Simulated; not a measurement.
# BF (singlet): inputs that go wrong at distance B1–F2 = 1.532 Å

3 inputs are run for BF (singlet) as typed; the log has to tell whether the result can be used and what must change.

The runs use an electronic-structure code, Gaussian basis; the settings change from run to run.

32 further runs of the same task are left out: 12 for a known fault of the program, 18 that didn't finish, 2 set aside as unsound or not needed. Runs told in other sessions of the task aren't counted.

## Step 1: The system

The geometry derives from a PBE0/def2-TZVP stationary point (not a proven minimum). One bond is set to the value named and the two fragments are kept rigid.

2 atoms, charge 0, spin multiplicity 1.

Atoms are counted from 1 here; the program's logs count them from 0.

Bond lengths: B1–F2 1.532 Å.

## Step 2: Try 1

File in.yaml:

```yaml
crystal:
  periodic: [false, false, false]
  atoms:
    - {symbol: B, position_ang: [0.000000, 0.000000, 0.000000]}
    - {symbol: F, position_ang: [0.000000, 0.000000, 1.532000]}
basis:
  gaussian: {orbitals: def2-SVP}
correlation: {active_space: {window: {electrons: 2, orbitals: 2}}}
magnetization: {spin_polarized: true, initial_magnetization: 0}
```

Started as:

```console
> dft run in.yaml --threads 1 --pin off --events-out ev --progress --plain --max-ram 2393MiB
```

Standard output:

```text
Error: invalid value for `correlation.active_space`: it starts from restricted Hartree–Fock orbitals; set hamiltonian.xc: hf without magnetization.spin_polarized
```

It took 0.03 s on 1 thread of Arm Neoverse V1, shared host.

What is wrong: The run was refused. An active space is asked on unrestricted orbitals. Cure: drop spin_polarized: true.

## Step 3: Try 2

File in.yaml:

```yaml
crystal:
  periodic: [false, false, false]
  atoms:
    - {symbol: B, position_ang: [0.000000, 0.000000, 0.000000]}
    - {symbol: F, position_ang: [0.000000, 0.000000, 1.532000]}
basis:
  gaussian: {orbitals: 6-31G}
magnetization: {spin_polarized: false}
correlation: {method: ccsd_t, frozen_orbitals: {B: 20}}
```

The command is unchanged.

Standard output:

```text
Functional definition: HF
  name "HF"
  cite "Fock, Z. Phys. 61, 126 (1930) doi:10.1007/BF01340294"
  parent pbe
  exchange = exact_x
  correlation = 0
Error: "frozen_orbitals" has no count for F
```

It took 0.03 s on 1 thread of Arm Neoverse V1, shared host.

Diagnosis: The run was refused. The frozen-orbital counts are incomplete or too large. To mend it, leave frozen_orbitals out, or give each element a count that its core has.

## Step 4: Try 3

File in.yaml:

```yaml
crystal:
  periodic: [false, false, false]
  atoms:
    - {symbol: B, position_ang: [0.000000, 0.000000, 0.000000]}
    - {symbol: F, position_ang: [0.000000, 0.000000, 1.532000]}
basis:
  gaussian: {orbitals: 6-31G}
correlation: {method: fic_mrcisd_q, electrons: valence, active_space: {window: {electrons: 2, orbitals: 2}}}
magnetization: {spin_polarized: true, initial_magnetization: 0}
```

The command is unchanged.

Standard output:

```text
Error: invalid value for `correlation.active_space`: it starts from restricted Hartree–Fock orbitals; set hamiltonian.xc: hf without magnetization.spin_polarized
```

Run time: 0.03 s. Hardware: 1 thread of Arm Neoverse V1, shared host.

Diagnosis: The run was refused. An active space is asked on unrestricted orbitals. Fix: drop spin_polarized: true.

## Step 5: Summary

```tsv
try	level	ended	cause	time
1	CASSCF(2,2)/def2-SVP	refused	an active space is asked on unrestricted orbitals	0.03 s
2	CCSD(T) on RHF/6-31G	refused	the frozen-orbital counts are incomplete or too large	0.03 s
3	MRCISD+Q(2,2)/6-31G	refused	an active space is asked on unrestricted orbitals	0.03 s
```

3 refused.
